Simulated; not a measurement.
Results of PBE0 (plane waves, PAW) for B20 (FeSi-type) RuSi.

Run with plane-wave cutoff 460 eV, 6×6×6 k mesh, Fermi–Dirac smearing 0.01 eV, no spin polarisation, scalar-relativistic PAW data made under PBE.

Cell (relaxed at this level):

Space group P2₁3 (No. 198); a = 4.683 Å, b = 4.683 Å, c = 4.683 Å, α = 90.00°, β = 90.00°, γ = 90.00°

```json
[
 {"atom": "Si", "site": "4a", "symmetry": ".3.", "x": "0.8376", "y": "0.8376", "z": "0.8376"},
 {"atom": "Ru", "site": "4a", "symmetry": ".3.", "x": "0.1288", "y": "0.1288", "z": "0.1288"}
]
```

Task: Predict the band gap, smallest direct gap on the k points sampled and direct gap at Γ.

Result: 
* **band gap**: 1.43 eV
* **smallest direct gap on the k points sampled**: 1.50 eV
* **direct gap at Γ**: 3.14 eV

Measured, for comparison: band gap 0.28 ± 0.03 eV (temperature not stated, not corrected to a static lattice, resistivity; middle of the range; as tabulated in Tomczak (2018), arXiv:1802.07220).

Spin–orbit coupling is not included.

Computed values are for the static lattice.

The program is a code for electronic structure.
